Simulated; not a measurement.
**AlNH (quartet): correlated methods under varied settings at distance Al1–H3 = 1.266 Å**

Aim: run AlNH (quartet) at one geometry under a spread of methods and options, and see what each costs and gives.

Computed with an electronic-structure code, Gaussian basis. Level: the settings change from run to run.

13 further runs of the same task are left out: 10 that didn't finish, 3 set aside as unsound or not needed.

## 1. What is computed

The geometry derives from a PBE0/def2-TZVP stationary point (not a proven minimum). One bond is set to the value named and the two fragments are kept rigid.

3 atoms, charge 0, spin multiplicity 4.

Atoms are counted from 1 here; the program's logs count them from 0.

Bond lengths: Al1–N2 1.919 Å, Al1–H3 1.266 Å. Angles: N2–Al1–H3 112.5°.

## 2. CASSCF(5,8)/6-31G

in.yaml reads:

```yaml
crystal:
  periodic: [false, false, false]
  atoms:
    - {symbol: Al, position_ang: [0.000000, -0.097387, 0.621431]}
    - {symbol: N, position_ang: [0.000000, 0.114801, -1.285737]}
    - {symbol: H, position_ang: [0.000000, 1.011653, 1.231992]}
basis:
  gaussian: {orbitals: 6-31G}
magnetization: {spin_polarized: false, initial_magnetization: 3}
correlation: {active_space: {window: {electrons: 5, orbitals: 8}, states: [{multiplicity: 4, weights: [1, 0.5, 0.5, 0.5]}], root: 2}}
```

Launch:

```console
dft run in.yaml --threads 1 --pin off --events-out ev --progress --plain --max-ram 2393MiB
```

The program printed:

```text
Functional definition: HF
  name "HF"
  cite "Fock, Z. Phys. 61, 126 (1930) doi:10.1007/BF01340294"
  parent pbe
  exchange = exact_x
  correlation = 0
514 factors; integrals over basis functions are off by at most 1.0e-7 eV
mean field evaluation 1: about -8074.1677 eV, gradient 9.0e0 eV
mean field evaluation 2: about -8074.2096 eV, gradient 9.1e0 eV
mean field evaluation 4: about -8074.9941 eV, gradient 1.7e0 eV
mean field evaluation 8: about -8075.0160 eV, gradient 2.8e-1 eV
mean field evaluation 16: about -8061.6814 eV, gradient 2.5e1 eV
mean field evaluation 32: about -8072.9661 eV, gradient 1.0e1 eV
mean field evaluation 64: about -8074.2837 eV, gradient 3.0e0 eV
mean field evaluation 96: about -8073.8646 eV, gradient 3.4e-1 eV
mean field -8075.02196171 eV, -296.7515836464 hartree, gradient 2.6e-6 eV, S^2 3.750000; 11 other end points of the search recorded, 0 dependent functions left out
reference -8075.02196171 eV, -296.7515836464 hartree; 12, 9 occupied and 12, 15 virtual orbitals, 514 factors
state -8076.04513085 eV, -296.7891844188 hartree
state -8075.15244058 eV, -296.7563786563 hartree
state -8074.59491468 eV, -296.7358899575 hartree
state -8073.73286825 eV, -296.7042103354 hartree
Total energy: -8074.59491468 eV, -296.7358899575 hartree
```

Run time: 3.9 s. Hardware: 1 thread of Intel Xeon 6975P-C, shared host.

From the report: 560 determinants; active occupations (of the averaged states) 1.56, 1.19, 1.18, 0.82, 0.22, 0.02, 0.01, 0.01.

## 3. CCSD(T)/6-31G

in.yaml reads:

```yaml
crystal:
  periodic: [false, false, false]
  atoms:
    - {symbol: Al, position_ang: [0.000000, -0.097387, 0.621431]}
    - {symbol: N, position_ang: [0.000000, 0.114801, -1.285737]}
    - {symbol: H, position_ang: [0.000000, 1.011653, 1.231992]}
basis:
  gaussian: {orbitals: 6-31G}
magnetization: {spin_polarized: true, initial_magnetization: 3}
hamiltonian: {xc: {name: PBE0}}
correlation: {method: ccsd_t, electrons: outside_noble_gas, diis_vectors: 12}
accuracy: high
output: {forces: true}
```

Same command.

The program printed, cut to the lines that bear on the results:

```text
Functional definition: PBE0
  name "PBE0"
  cite "Adamo & Barone, J. Chem. Phys. 110, 6158 (1999) doi:10.1063/1.478522"
  cite "Perdew, Burke & Ernzerhof, Phys. Rev. Lett. 77, 3865 (1996) doi:10.1103/PhysRevLett.77.3865"
  parent pbe
[...]
546 factors; integrals over basis functions are off by at most 2.7e-9 eV
[...]
mean field -8091.12299358 eV, -297.3432856541 hartree, gradient 4.1e-8 eV, S^2 3.755153; 4 other end points of the search recorded, 0 dependent functions left out
6 core orbitals not correlated: weight in the atoms' cores, before any rotation towards them, 1.000 or more for the frozen orbitals, at most 0.000 for the correlated occupied ones
reference -8074.87769503 eV, -296.7462819438 hartree; 6, 3 occupied and 12, 15 virtual orbitals, 546 factors
second order -2.25428173 eV of doubles, -0.15522699 eV of singles
cycle   1  -2.60513156 eV  change   -2.0e-1 eV  update   5.7e-2
[...]
cycle  28  -2.77203468 eV  change   2.9e-10 eV  update  9.5e-10
perturbative correction -0.05840123 eV, -0.0021462057 hartree
[...]
Total energy: -8077.70813095 eV, -296.8502985451 hartree
Atom 0 at     0.000000    -0.097387     0.621431 Å, force    -0.000000    -8.243269    -2.867621 eV/Å
Atom 1 at     0.000000     0.114801    -1.285737 Å, force     0.000000     0.158686    -1.620316 eV/Å
Atom 2 at     0.000000     1.011653     1.231992 Å, force     0.000000     8.084582     4.487936 eV/Å
Dipole moment:    -0.000000    -0.080913     0.453265 e Å
```

Wall time 3 s (1 thread of Intel Xeon 6975P-C, shared host).

From the report: ⟨S²⟩ of the determinant 3.755 (pure quartet: 3.75); correlation -2.8304 eV; T1 0.014; largest double amplitude 0.04. The orbitals are Kohn-Sham ones, so correlation energy and T1 don't compare with those on Hartree-Fock orbitals.

## 4. HF/cc-pVDZ

in.yaml reads:

```yaml
crystal:
  periodic: [false, false, false]
  atoms:
    - {symbol: Al, position_ang: [0.000000, -0.097387, 0.621431]}
    - {symbol: N, position_ang: [0.000000, 0.114801, -1.285737]}
    - {symbol: H, position_ang: [0.000000, 1.011653, 1.231992]}
basis:
  gaussian: {orbitals: cc-pVDZ}
magnetization: {spin_polarized: true, initial_magnetization: 3}
hamiltonian: {xc: hf}
accuracy: high
output: {orbitals: {seedname: orbitals}}
```

Same command.

The program printed:

```text
Functional definition: HF
  name "HF"
  cite "Fock, Z. Phys. 61, 126 (1930) doi:10.1007/BF01340294"
  parent pbe
  exchange = exact_x
  correlation = 0
755 factors; integrals over basis functions are off by at most 3.1e-9 eV
mean field evaluation 1: about -8075.6518 eV, gradient 8.9e0 eV
mean field evaluation 2: about -8075.6573 eV, gradient 8.9e0 eV
mean field evaluation 4: about -8076.5762 eV, gradient 1.6e0 eV
mean field evaluation 8: about -8076.6499 eV, gradient 2.0e-1 eV
mean field evaluation 16: about -8076.6552 eV, gradient 4.1e-8 eV
mean field evaluation 32: about -8075.6261 eV, gradient 8.4e-1 eV
mean field evaluation 64: about -8076.5951 eV, gradient 1.3e0 eV
mean field evaluation 96: about -8076.6360 eV, gradient 3.1e-1 eV
mean field -8076.65518494 eV, -296.8116034931 hartree, gradient 4.1e-8 eV, S^2 3.767776; 2 other end points of the search recorded, 0 dependent functions left out
reference -8076.65518494 eV, -296.8116034931 hartree; 12, 9 occupied and 25, 28 virtual orbitals, 755 factors
Total energy: -8076.65518494 eV, -296.8116034931 hartree
```

Run time: 0.54 s. Hardware: 1 thread of Intel Xeon 6975P-C, shared host.

From the report: ⟨S²⟩ of the determinant 3.768 (pure quartet: 3.75).

## 5. NEVPT2(7,5)/6-31G

in.yaml reads:

```yaml
crystal:
  periodic: [false, false, false]
  atoms:
    - {symbol: Al, position_ang: [0.000000, -0.097387, 0.621431]}
    - {symbol: N, position_ang: [0.000000, 0.114801, -1.285737]}
    - {symbol: H, position_ang: [0.000000, 1.011653, 1.231992]}
basis:
  gaussian: {orbitals: 6-31G}
magnetization: {spin_polarized: false, initial_magnetization: 3}
correlation: {method: sc_nevpt2, electrons: all, active_space: {window: {electrons: 7, orbitals: 5}}}
accuracy: high
```

The command is unchanged.

The program printed, cut to the lines that bear on the results:

```text
Functional definition: HF
  name "HF"
  cite "Fock, Z. Phys. 61, 126 (1930) doi:10.1007/BF01340294"
  parent pbe
[...]
546 factors; integrals over basis functions are off by at most 2.7e-9 eV
[...]
mean field -8075.02196175 eV, -296.7515836480 hartree, gradient 5.2e-8 eV, S^2 3.750000; 11 other end points of the search recorded, 0 dependent functions left out
reference -8075.02196175 eV, -296.7515836480 hartree; 12, 9 occupied and 12, 15 virtual orbitals, 546 factors
state -8075.02375093 eV, -296.7516493989 hartree
state -8075.02375093 eV, -296.7516493989 hartree; corrected -8077.10093708 eV, -296.8279845822 hartree
WARN: 2 active orbitals are nearly empty or full. The corrections depend on them more than the energy does, and are more stable in an active space without them
Total energy: -8077.10093708 eV, -296.8279845822 hartree
```

Wall time 0.75 s (1 thread of Intel Xeon 6975P-C, shared host).

From the report: 6 determinants; active occupations 2.00, 2.00, 1.00, 1.00, 1.00. The report marks this result as in doubt.

## 6. CASSCF(9,7)/def2-mTZVP

in.yaml reads:

```yaml
crystal:
  periodic: [false, false, false]
  atoms:
    - {symbol: Al, position_ang: [0.000000, -0.097387, 0.621431]}
    - {symbol: N, position_ang: [0.000000, 0.114801, -1.285737]}
    - {symbol: H, position_ang: [0.000000, 1.011653, 1.231992]}
basis:
  gaussian: {orbitals: def2-mTZVP}
magnetization: {spin_polarized: false, initial_magnetization: 3}
correlation: {active_space: {window: {electrons: 9, orbitals: 7}, states: [{multiplicity: 4, weights: [1, 0.5, 1]}, {multiplicity: 6, weights: [1]}]}}
accuracy: high
```

The command is unchanged.

The program printed, cut to the lines that bear on the results:

```text
Functional definition: HF
  name "HF"
  cite "Fock, Z. Phys. 61, 126 (1930) doi:10.1007/BF01340294"
  parent pbe
[...]
760 factors; integrals over basis functions are off by at most 3.9e-9 eV
[...]
mean field -8076.91104314 eV, -296.8210061083 hartree, gradient 7.0e-8 eV, S^2 3.750000; 8 other end points of the search recorded, 0 dependent functions left out
reference -8076.91104314 eV, -296.8210061083 hartree; 12, 9 occupied and 32, 35 virtual orbitals, 760 factors
state -8076.76118963 eV, -296.8154990936 hartree
state -8075.94681230 eV, -296.7855712785 hartree
state -8075.28087202 eV, -296.7610984247 hartree
state -8073.12780027 eV, -296.6819744975 hartree
Total energy: -8075.18379088 eV, -296.7575307586 hartree
```

Wall time 1.1 s (1 thread of Intel Xeon 6975P-C, shared host).

From the report: 245 determinants; active occupations (of the averaged states) 2.00, 2.00, 1.29, 1.28, 1.12, 0.99, 0.31.

## 7. NEVPT2(9,7)/def2-SVP

in.yaml reads:

```yaml
crystal:
  periodic: [false, false, false]
  atoms:
    - {symbol: Al, position_ang: [0.000000, -0.097387, 0.621431]}
    - {symbol: N, position_ang: [0.000000, 0.114801, -1.285737]}
    - {symbol: H, position_ang: [0.000000, 1.011653, 1.231992]}
basis:
  gaussian: {orbitals: def2-SVP}
magnetization: {spin_polarized: false, initial_magnetization: 3}
correlation: {method: sc_nevpt2, electrons: outside_noble_gas, active_space: {window: {electrons: 9, orbitals: 7}}}
accuracy: high
scf: {lower_state_search: off}
```

Launched as before.

The program printed, cut to the lines that bear on the results:

```text
Functional definition: HF
  name "HF"
  cite "Fock, Z. Phys. 61, 126 (1930) doi:10.1007/BF01340294"
  parent pbe
[...]
696 factors; integrals over basis functions are off by at most 3.9e-9 eV
[...]
mean field -8072.93500473 eV, -296.6748893918 hartree, gradient 2.3e-8 eV, S^2 3.750000; 0 other end points of the search recorded, 0 dependent functions left out
reference -8072.93500473 eV, -296.6748893918 hartree; 12, 9 occupied and 25, 28 virtual orbitals, 696 factors
state -8073.48674605 eV, -296.6951655114 hartree
state -8073.48674605 eV, -296.6951655114 hartree; corrected -8076.74749584 eV, -296.8149958560 hartree
Total energy: -8076.74749584 eV, -296.8149958560 hartree
Checks for a lower state left out: stability, starts, cluster_reference, orbital_swaps, neighbouring_geometries, increment
```

Wall time 0.75 s (1 thread of Intel Xeon 6975P-C, shared host).

From the report: 135 determinants; active occupations 2.00, 2.00, 1.97, 1.00, 1.00, 1.00, 0.03.

## 8. MP2 on UHF/6-31G

in.yaml reads:

```yaml
crystal:
  periodic: [false, false, false]
  atoms:
    - {symbol: Al, position_ang: [0.000000, -0.097387, 0.621431]}
    - {symbol: N, position_ang: [0.000000, 0.114801, -1.285737]}
    - {symbol: H, position_ang: [0.000000, 1.011653, 1.231992]}
basis:
  gaussian: {orbitals: 6-31G}
magnetization: {spin_polarized: true, initial_magnetization: 3}
correlation: {method: mp2, electrons: outside_noble_gas}
accuracy: high
output: {forces: true}
```

Launched as before.

The program printed, cut to the lines that bear on the results:

```text
Functional definition: HF
  name "HF"
  cite "Fock, Z. Phys. 61, 126 (1930) doi:10.1007/BF01340294"
  parent pbe
[...]
546 factors; integrals over basis functions are off by at most 2.7e-9 eV
[...]
mean field -8075.13256611 eV, -296.7556482831 hartree, gradient 1.7e-8 eV, S^2 3.768529; 9 other end points of the search recorded, 0 dependent functions left out
6 core orbitals not correlated: weight in the atoms' cores, before any rotation towards them, 1.000 or more for the frozen orbitals, at most 0.000 for the correlated occupied ones
reference -8075.13256611 eV, -296.7556482831 hartree; 6, 3 occupied and 12, 15 virtual orbitals, 546 factors
second order -2.04891614 eV of doubles, -0.00000000 eV of singles
[...]
Total energy: -8077.18148225 eV, -296.8309445625 hartree
Atom 0 at     0.000000    -0.097387     0.621431 Å, force     0.000000    -8.106780    -3.087664 eV/Å
Atom 1 at     0.000000     0.114801    -1.285737 Å, force    -0.000000     0.110553    -1.390418 eV/Å
Atom 2 at     0.000000     1.011653     1.231992 Å, force    -0.000000     7.996228     4.478083 eV/Å
Dipole moment:     0.000000    -0.101221     0.505132 e Å
```

Wall time 0.57 s (1 thread of Intel Xeon 6975P-C, shared host).

From the report: ⟨S²⟩ of the determinant 3.769 (pure quartet: 3.75).

## 9. CASSCF(7,5)/6-31G

in.yaml reads:

```yaml
crystal:
  periodic: [false, false, false]
  atoms:
    - {symbol: Al, position_ang: [0.000000, -0.097387, 0.621431]}
    - {symbol: N, position_ang: [0.000000, 0.114801, -1.285737]}
    - {symbol: H, position_ang: [0.000000, 1.011653, 1.231992]}
basis:
  gaussian: {orbitals: 6-31G}
magnetization: {spin_polarized: false, initial_magnetization: 3}
correlation: {active_space: {window: {electrons: 7, orbitals: 5}, states: [{multiplicity: 4, weights: [1, 1, 1]}], root: 0}}
scf: {lower_state_search: light}
output: {forces: true}
```

Launched as before.

The program printed, cut to the lines that bear on the results:

```text
Functional definition: HF
  name "HF"
  cite "Fock, Z. Phys. 61, 126 (1930) doi:10.1007/BF01340294"
  parent pbe
[...]
514 factors; integrals over basis functions are off by at most 1.0e-7 eV
[...]
mean field -8075.02196171 eV, -296.7515836464 hartree, gradient 2.6e-6 eV, S^2 3.750000; 11 other end points of the search recorded, 0 dependent functions left out
reference -8075.02196171 eV, -296.7515836464 hartree; 12, 9 occupied and 12, 15 virtual orbitals, 514 factors
state -8074.94362445 eV, -296.7487048051 hartree
state -8073.85577071 eV, -296.7087269175 hartree
state -8073.55108025 eV, -296.6975297498 hartree
[...]
Total energy: -8074.94362445 eV, -296.7487048051 hartree
Atom 0 at     0.000000    -0.097387     0.621431 Å, force     0.000000    -7.910066    -3.489486 eV/Å
Atom 1 at     0.000000     0.114801    -1.285737 Å, force    -0.000000     0.034835    -0.972172 eV/Å
Atom 2 at     0.000000     1.011653     1.231992 Å, force    -0.000000     7.875231     4.461658 eV/Å
Dipole moment:     0.000000    -0.138675     0.609097 e Å
```

Run time: 0.66 s. Hardware: 1 thread of Intel Xeon 6975P-C, shared host.

From the report: 10 determinants; active occupations (of the averaged states) 2.00, 1.33, 1.33, 1.33, 1.00.

## 10. CCSD(T) on UHF/6-31G

in.yaml reads:

```yaml
crystal:
  periodic: [false, false, false]
  atoms:
    - {symbol: Al, position_ang: [0.000000, -0.097387, 0.621431]}
    - {symbol: N, position_ang: [0.000000, 0.114801, -1.285737]}
    - {symbol: H, position_ang: [0.000000, 1.011653, 1.231992]}
basis:
  gaussian: {orbitals: 6-31G}
magnetization: {spin_polarized: true, initial_magnetization: 3}
correlation: {method: ccsd_t, electrons: outside_noble_gas}
scf: {omitted_lower_state_checks: [cluster_reference]}
```

The command is unchanged.

The program printed, cut to the lines that bear on the results:

```text
Functional definition: HF
  name "HF"
  cite "Fock, Z. Phys. 61, 126 (1930) doi:10.1007/BF01340294"
  parent pbe
[...]
302 factors; integrals over basis functions are off by at most 1.6e-4 eV
[...]
mean field -8075.13233900 eV, -296.7556399371 hartree, gradient 5.4e-6 eV, S^2 3.768529; 9 other end points of the search recorded, 0 dependent functions left out
6 core orbitals not correlated: weight in the atoms' cores, before any rotation towards them, 1.000 or more for the frozen orbitals, at most 0.000 for the correlated occupied ones
reference -8075.13233900 eV, -296.7556399371 hartree; 6, 3 occupied and 12, 15 virtual orbitals, 302 factors
second order -2.04890074 eV of doubles, -0.00000000 eV of singles
cycle   1  -2.36474879 eV  change   -3.2e-1 eV  update   5.9e-2
[...]
cycle  15  -2.57188296 eV  change    1.8e-6 eV  update   4.8e-6
perturbative correction -0.04487147 eV, -0.0016489960 hartree
Total energy: -8077.74909343 eV, -296.8518038885 hartree
Checks for a lower state left out: cluster_reference
```

It took 0.39 s on 1 thread of Intel Xeon 6975P-C, shared host.

From the report: ⟨S²⟩ of the determinant 3.769 (pure quartet: 3.75); correlation -2.6168 eV; T1 0.023; largest double amplitude 0.04.

## 11. All runs side by side

Where basis and cores are those of an earlier FCI/6-31G run (-8077.7680 eV), and the state is the same kind, the miss against it is given. † marks a result that the program doubts.

```tsv
level	correlated	functions	energy (eV)	from FCI (meV)	time
CASSCF(5,8)/6-31G (excited root 2 of an average)		24	-8074.5949		3.9 s
CCSD(T)/6-31G (on PBE0 orbitals)	outside noble gas	24	-8077.7081	59.8	3 s
HF/cc-pVDZ		37	-8076.6552		0.54 s
NEVPT2(7,5)/6-31G †	all	24	-8077.1009		0.75 s
CASSCF(9,7)/def2-mTZVP (mean of several states)		44	-8075.1838		1.1 s
NEVPT2(9,7)/def2-SVP	outside noble gas	37	-8076.7475		0.75 s
MP2 on UHF/6-31G	outside noble gas	24	-8077.1815	586.5	0.57 s
CASSCF(7,5)/6-31G (lowest root of an average)		24	-8074.9436		0.66 s
CCSD(T) on UHF/6-31G	outside noble gas	24	-8077.7491	18.9	0.39 s
```

## 12. What came out

| quantity | value |
| --- | --- |
| runs | 9 |
| quickest | CCSD(T) on UHF/6-31G, 0.39 s |
| slowest | CASSCF(5,8)/6-31G (excited root 2 of an average), 3.9 s |

In words: Total energies in different bases, with other cores or another treatment of relativity can't be set against each other. CASSCF(5,8)/6-31G (excited root 2 of an average) took 10 times as long as CCSD(T) on UHF/6-31G; the jobs differ in more than the method. Among the correlated runs with a miss given, it spans +19 to +586 meV. Cores frozen from Kohn-Sham orbitals shift the total energy.
